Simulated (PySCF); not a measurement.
# r2SCAN/def2-SVP run of NaSH (SMILES [Na][SH])

Aim: the vertical singlet–triplet gap of NaSH at r2SCAN/def2-SVP, from 2 runs. 

The results are computed with PySCF 2.14.0.

1 further run of the same task is left out (set aside as unsound or not needed).

## 1. The molecule

NaSH has 3 atoms, charge 0, and is taken as a singlet. As SMILES, `[Na][SH]`. The shape is that of a PBE0-D4/def2-TZVP optimisation.

Bond lengths: Na1–S2 2.475 Å, S2–H3 1.345 Å. Angles: Na1–S2–H3 93.6°.

## 2. The energy at r2SCAN/def2-SVP

The input, calc.py:

```python
from pyscf import gto, dft

molecule = gto.Mole()
molecule.atom = [
    ('Na', (1.522800, -0.206700, 0.802700)),
    ('S', (-0.548100, 0.679300, -0.223400)),
    ('H', (-0.985700, -0.537400, -0.592500)),
]
molecule.max_memory = 1860
molecule.verbose = 4
molecule.basis = 'def2-svp'
molecule.build()

ks = dft.RKS(molecule)
ks.xc = 'r2scan'
ks.conv_tol = 1e-10
ks.grids.level = 4
ks.kernel()
if not ks.converged:
    ks = ks.newton().run(ks.mo_coeff, ks.mo_occ)

energy = ks.e_tot
print(f'total energy: {energy:.8f} hartree')
```

Started as:

```sh
OMP_NUM_THREADS=1 python calc.py
```

Output:

```text
PySCF version 2.14.0

[INPUT] num. atoms = 3
[INPUT] num. electrons = 28
[INPUT] charge = 0
[INPUT] spin (= nelec alpha-beta = 2S) = 0
[INPUT] symmetry False subgroup None
[INPUT] Mole.unit = angstrom
[INPUT] Symbol           X                Y                Z      unit          X                Y                Z       unit  Magmom
[INPUT]  1 Na     1.522800000000  -0.206700000000   0.802700000000 AA    2.877674942488  -0.390606389948   1.516883160188 Bohr   0.0
[INPUT]  2 S     -0.548100000000   0.679300000000  -0.223400000000 AA   -1.035758888874   1.283690956417  -0.422164816228 Bohr   0.0
[INPUT]  3 H     -0.985700000000  -0.537400000000  -0.592500000000 AA   -1.862703040984  -1.015538819341  -1.119662728805 Bohr   0.0

nuclear repulsion = 45.938957917495
number of shells = 18
number of NR pGTOs = 76
number of NR cGTOs = 38
basis = def2-svp
ecp = {}

******** <class 'pyscf.dft.rks.RKS'> ********
method = RKS
initial guess = minao
damping factor = 0
level_shift factor = 0
DIIS = <class 'pyscf.scf.diis.CDIIS'>
diis_start_cycle = 1
diis_space = 8
diis_damp = 0
SCF conv_tol = 1e-10
SCF conv_tol_grad = None
SCF max_cycles = 50
direct_scf = True
direct_scf_tol = 1e-13
XC library pyscf.dft.libxc version 7.0.0
    S. Lehtola, C. Steigemann, M. J.T. Oliveira, and M. A.L. Marques.,  SoftwareX 7, 1–5 (2018)
XC functionals = r2scan
    J. W. Furness, A. D. Kaplan, J. Ning, J. P. Perdew, and J. Sun.,  J. Phys. Chem. Lett. 11, 8208-8215 (2020)
    J. W. Furness, A. D. Kaplan, J. Ning, J. P. Perdew, and J. Sun.,  J. Phys. Chem. Lett. 11, 9248-9248 (2020)
    J. W. Furness, A. D. Kaplan, J. Ning, J. P. Perdew, and J. Sun.,  J. Phys. Chem. Lett. 11, 8208-8215 (2020)
    J. W. Furness, A. D. Kaplan, J. Ning, J. P. Perdew, and J. Sun.,  J. Phys. Chem. Lett. 11, 9248-9248 (2020)
radial grids:
    Treutler-Ahlrichs [JCP 102, 346 (1995); DOI:10.1063/1.469408] (M4) radial grids

becke partition: Becke, JCP 88, 2547 (1988); DOI:10.1063/1.454033
pruning grids: <function nwchem_prune>
grids dens level: 4
symmetrized grids: False
atomic radii adjust function: <function treutler_atomic_radii_adjust>
small_rho_cutoff = 0
Set gradient conv threshold to 1e-05
Initial guess from minao.
tot grids = 71784
init E= -560.770648617093
  HOMO = -0.295843297113642  LUMO = -0.0807903187108314  gap/eV = 5.85189
cycle= 1 E= -560.820179779063  delta_E= -0.0495  |g|= 0.364  |ddm|= 1.35
  HOMO = -0.0509939881715042  LUMO = -0.0349344716072943  gap/eV = 0.43700
cycle= 2 E= -560.575003109126  delta_E= 0.245  |g|= 0.813  |ddm|=  1.9
  HOMO = -0.162301938540422  LUMO = -0.0487452038028691  gap/eV = 3.09004
cycle= 3 E= -560.873081367003  delta_E= -0.298  |g|= 0.0501  |ddm|= 1.44
  HOMO = -0.143618118911515  LUMO = -0.0545092214065734  gap/eV = 2.42478
cycle= 4 E= -560.874861996255  delta_E= -0.00178  |g|= 0.0288  |ddm|= 0.229
  HOMO = -0.144753448866305  LUMO = -0.0555013305351904  gap/eV = 2.42867
cycle= 5 E= -560.875152807248  delta_E= -0.000291  |g|= 0.00795  |ddm|= 0.0473
  HOMO = -0.146738670941703  LUMO = -0.0565478986644035  gap/eV = 2.45422
cycle= 6 E= -560.875175585813  delta_E= -2.28e-05  |g|= 0.00169  |ddm|= 0.0152
  HOMO = -0.147199756231737  LUMO = -0.0567837547022849  gap/eV = 2.46034
cycle= 7 E= -560.875176521213  delta_E= -9.35e-07  |g|= 0.000363  |ddm|= 0.00267
  HOMO = -0.147269881824573  LUMO = -0.0568157565841805  gap/eV = 2.46138
cycle= 8 E= -560.875176569778  delta_E= -4.86e-08  |g|= 2.89e-05  |ddm|= 0.000699
  HOMO = -0.147280314123619  LUMO = -0.0568108025471403  gap/eV = 2.46180
cycle= 9 E= -560.875176570275  delta_E= -4.97e-10  |g|= 3e-06  |ddm|= 0.000118
  HOMO = -0.147279074839869  LUMO = -0.0568079386244285  gap/eV = 2.46185
cycle= 10 E= -560.87517657028  delta_E= -4.77e-12  |g|= 6.28e-07  |ddm|= 9.29e-06
  HOMO = -0.14727870846206  LUMO = -0.0568076938522366  gap/eV = 2.46184
Extra cycle  E= -560.875176570281  delta_E= -1.14e-12  |g|= 1e-06  |ddm|= 3.49e-06
converged SCF energy = -560.875176570281
total energy: -560.87517657 hartree
```

Wall time 3.6 s (1 thread of Arm Neoverse V1, shared host); peak memory 0.24 GiB.

## 3. The triplet

The input, job.py:

```python
from pyscf import gto, dft

molecule = gto.M(
    atom='Na 1.522800 -0.206700 0.802700; S -0.548100 0.679300 -0.223400; H -0.985700 -0.537400 -0.592500',
    spin=2,
    verbose=4,
    max_memory=1860,
    charge=0,
    basis='def2-svp',
)

mf = dft.UKS(molecule, xc='r2scan')
mf.conv_tol = 1e-10
mf.grids.level = 4
mf.kernel()
if not mf.converged:
    mf = mf.newton().run(mf.mo_coeff, mf.mo_occ)

etot = mf.e_tot
print('Final energy', etot)
```

Started as:

```sh
OMP_NUM_THREADS=1 python job.py
```

Output:

```text
PySCF version 2.14.0

[INPUT] num. atoms = 3
[INPUT] num. electrons = 28
[INPUT] charge = 0
[INPUT] spin (= nelec alpha-beta = 2S) = 2
[INPUT] symmetry False subgroup None
[INPUT] Mole.unit = angstrom
[INPUT] Symbol           X                Y                Z      unit          X                Y                Z       unit  Magmom
[INPUT]  1 Na     1.522800000000  -0.206700000000   0.802700000000 AA    2.877674942488  -0.390606389948   1.516883160188 Bohr   0.0
[INPUT]  2 S     -0.548100000000   0.679300000000  -0.223400000000 AA   -1.035758888874   1.283690956417  -0.422164816228 Bohr   0.0
[INPUT]  3 H     -0.985700000000  -0.537400000000  -0.592500000000 AA   -1.862703040984  -1.015538819341  -1.119662728805 Bohr   0.0

nuclear repulsion = 45.938957917495
number of shells = 18
number of NR pGTOs = 76
number of NR cGTOs = 38
basis = def2-svp
ecp = {}

******** <class 'pyscf.dft.uks.UKS'> ********
method = UKS
initial guess = minao
damping factor = 0
level_shift factor = 0
DIIS = <class 'pyscf.scf.diis.CDIIS'>
diis_start_cycle = 1
diis_space = 8
diis_damp = 0
SCF conv_tol = 1e-10
SCF conv_tol_grad = None
SCF max_cycles = 50
direct_scf = True
direct_scf_tol = 1e-13
number electrons alpha = 15  beta = 13
XC library pyscf.dft.libxc version 7.0.0
    S. Lehtola, C. Steigemann, M. J.T. Oliveira, and M. A.L. Marques.,  SoftwareX 7, 1–5 (2018)
XC functionals = r2scan
    J. W. Furness, A. D. Kaplan, J. Ning, J. P. Perdew, and J. Sun.,  J. Phys. Chem. Lett. 11, 8208-8215 (2020)
    J. W. Furness, A. D. Kaplan, J. Ning, J. P. Perdew, and J. Sun.,  J. Phys. Chem. Lett. 11, 9248-9248 (2020)
    J. W. Furness, A. D. Kaplan, J. Ning, J. P. Perdew, and J. Sun.,  J. Phys. Chem. Lett. 11, 8208-8215 (2020)
    J. W. Furness, A. D. Kaplan, J. Ning, J. P. Perdew, and J. Sun.,  J. Phys. Chem. Lett. 11, 9248-9248 (2020)
radial grids:
    Treutler-Ahlrichs [JCP 102, 346 (1995); DOI:10.1063/1.469408] (M4) radial grids

becke partition: Becke, JCP 88, 2547 (1988); DOI:10.1063/1.454033
pruning grids: <function nwchem_prune>
grids dens level: 4
symmetrized grids: False
atomic radii adjust function: <function treutler_atomic_radii_adjust>
small_rho_cutoff = 0
Set gradient conv threshold to 1e-05
tot grids = 71784
init E= -560.770648617093
[... the frontier-level lines of each cycle are left out ...]


cycle= 1 E= -560.759519794272  delta_E= 0.0111  |g|= 0.067  |ddm|= 1.18


cycle= 2 E= -560.762322137673  delta_E= -0.0028  |g|= 0.0436  |ddm|= 0.204


cycle= 3 E= -560.763698883419  delta_E= -0.00138  |g|= 0.0155  |ddm|= 0.104


cycle= 4 E= -560.763884488898  delta_E= -0.000186  |g|= 0.0018  |ddm|= 0.0244


cycle= 5 E= -560.763887100505  delta_E= -2.61e-06  |g|= 0.00066  |ddm|= 0.00578


cycle= 6 E= -560.763887441123  delta_E= -3.41e-07  |g|= 0.000139  |ddm|= 0.00146


cycle= 7 E= -560.763887456923  delta_E= -1.58e-08  |g|= 3.09e-05  |ddm|= 0.000233


cycle= 8 E= -560.76388745774  delta_E= -8.17e-10  |g|= 1.07e-05  |ddm|= 7.01e-05


cycle= 9 E= -560.763887457863  delta_E= -1.23e-10  |g|= 2.73e-06  |ddm|= 3.42e-05


cycle= 10 E= -560.763887457896  delta_E= -3.34e-11  |g|= 1.51e-06  |ddm|= 1.82e-05


Extra cycle  E= -560.763887457909  delta_E= -1.32e-11  |g|= 1.16e-06  |ddm|= 1.08e-05
converged SCF energy = -560.763887457909  <S^2> = 2.0046486  2S+1 = 3.0030974
Final energy -560.7638874579093
```

Run time: 6.3 s. Hardware: 1 thread of Arm Neoverse V1, shared host; peak memory 0.25 GiB.

## 4. What came out

Level: r2SCAN/def2-SVP.

| quantity | value |
| --- | --- |
| singlet: total energy | -560.87518 Eh |
| singlet: dipole moment | 7.97 D |
| singlet: HOMO energy | -4.01 eV |
| singlet: LUMO energy | -1.55 eV |
| singlet: HOMO–LUMO gap | 2.46 eV |
| triplet: total energy | -560.76389 Eh |
| triplet: dipole moment | 3.14 D |
| triplet: HOMO energy (highest over α and β) | -2.52 eV |
| triplet: ⟨S²⟩ | 2.005 |
| vertical energy of the triplet above the singlet | 3.028 eV |

In words: At this shape the triplet lies 3.03 eV (70 kcal/mol) above the singlet. Mulliken charges (singlet) run from -0.55 on S2 to +0.50 on Na1.
